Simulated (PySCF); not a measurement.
**Boron monohydride (BH): geometry, NMR shifts, spin-spin couplings, electronic excitations and core binding energies**

Wanted: the NMR shifts, spin-spin couplings, electronic excitations and core binding energies of Boron monohydride (BH) (`[BH]`), by calculation.

The runs use PySCF 2.14.0, with density-fitted response routines of our own; the level of theory stands in each step. All values are computed, except where a source is named. Atoms count from 0, in the outputs and in this text.

## (1) The starting structure

2 atoms, charge 0, multiplicity 1; geometry from: GFN2-xTB. The atoms were then displaced at random by about 0.03 Å, so the start is not that level's minimum.

Bonds of the start (Å): B0–H1 1.25.

## (2) Relaxing the molecule at PBE0-D3(BJ)/def2-SVP

What the job is given:

```
{"job": {"xc": "PBE0", "basis": "def2-SVP", "d3": "d3bj", "grid": 1, "shake": 0.03, "kind": "geom"}, "charge": 0, "multiplicity": 1}
B      0.646430    -0.082580     0.007010
H     -0.596710    -0.005130    -0.029240
```

Run with:

```sh
$ OMP_NUM_THREADS=1 python probes_run.py task.json out
```

One launch serves the whole session: the jobs run in the order shown.

**Question.** This job is followed by: GIAO PBE0/pcSseg-1 NMR shielding, non-relativistic, gas phase; B3LYP/pcJ-1 indirect spin-spin coupling, non-relativistic, gas phase; TDDFT B3LYP/def2-SVPD, vertical, gas phase, core orbitals frozen in the response; GIAO wB97X-D/pcSseg-2 NMR shielding, non-relativistic, gas phase; delta-SCF UKS SCAN, pcX-2 on the ionised atom, pcseg-1 elsewhere, spin-free X2C. What will the session give for the following? point group; rotational constants (main isotopes); ¹H shifts against TMS (PBE0/pcSseg-1); ¹¹B shifts against BF3·OEt2 (PBE0/pcSseg-1); largest coupling of the table (B3LYP/pcJ-1); lowest singlet (B3LYP/def2-SVPD); brightest single state of those computed; lowest triplet; vertical ionisation energy (ΔSCF); vertical electron affinity (ΔSCF); B1s binding energies, SCAN/pcX-2; range of the shift of B0.

The runs gave:

| quantity | value |
| --- | --- |
| point group | Cinfv |
| rotational constants (main isotopes) | 349.26, 349.26 GHz |
| ¹H shifts against TMS (PBE0/pcSseg-1) | 9.00 ppm |
| ¹¹B shifts against BF3·OEt2 (PBE0/pcSseg-1) | 368.7 ppm |
| largest coupling of the table (B3LYP/pcJ-1) | ¹J(B,H) B0–H1, 46.9 Hz |
| lowest singlet (B3LYP/def2-SVPD) | 2.67 eV (465 nm), f = 0.022 |
| brightest single state of those computed | state 10, 10.26 eV, f = 0.519 |
| lowest triplet | 0.99 eV |
| vertical ionisation energy (ΔSCF) | 9.69 eV |
| vertical electron affinity (ΔSCF) | -0.01 eV (unbound: the value hangs on the basis) |
| B1s binding energies, SCAN/pcX-2 | B0 200.53 eV |
| range of the shift of B0 | 341.0 to 368.7 ppm |

The start was shaken at random, so part of the energy gained undoes that. With PBE0/def2-SVP, its start was all but relaxed already: 1 step gained 0.4 meV. At PBE0/pcSseg-1: The widest tensor belongs to B0: span 701 ppm, with a paramagnetic part of -463 ppm. Of the pairs tabulated at B3LYP/pcJ-1, B0–H1 couples most strongly (46.9 Hz; Fermi contact 42.9 Hz). The lowest computed singlet (2.67 eV, vertical) stands against 2.87 eV for the lowest singlet in the measured list, an adiabatic value that should lie below a vertical one; the two are paired by order alone, not by symmetry. The first singlet state (HOMO→LUMO+1 0.97) lies at 2.67 eV and is weak; of the 10 states computed, the strongest absorption comes from state 10 at 10.26 eV (the last computed, so partners may be missing). State 1 absorbs in the visible (465 nm). The lowest triplet lies 1.68 eV below the lowest singlet (triplets in Tamm-Dancoff, singlets in full TDDFT). At B3LYP/def2-SVPD, the highest states lie near or above the ionisation energy, where they hang on the basis. ΔSCF puts the ionisation energy at 9.69 eV, 3.20 eV above −ε(HOMO). The dipole moment, 1.56 D, compares with 1.27 D measured. In ppm, B0 moves most: its shift spreads over 27.7 ppm, from 341.0 (wB97X-D/pcSseg-2) to 368.7 (PBE0/pcSseg-1).

**Sources of the measured values.**

NIST CCCBDB Release 22 (SRD 101), experimental dipoles reports, for the gas: dipole moment 1.27 D.

Huber, Herzberg, Constants of Diatomic Molecules, NIST Chemistry WebBook reports, for the gas: excitation to A 1Pi 2.8685 eV; excitation to C' 1Delta 5.7009 eV; excitation to C 1Sigma+ 6.854 eV.

Cost: 6 timed runs behind this (inputs of 2 atoms) took 0.22 to 0.55 s of wall time each (median 0.42 s), on one thread of Arm Neoverse V2. Among them: B3LYP/pcJ-1 indirect spin-spin coupling, 0.22 s; wB97X-D/pcSseg-2 NMR shielding, 0.33 s; PBE0-D3(BJ)/def2-SVP geometry optimisation, 0.38 s; PBE0/pcSseg-1 NMR shielding, 0.51 s; TDDFT B3LYP/def2-SVPD, 0.55 s. This isn't a like-for-like benchmark. The hosts were shared, so the times are rough.
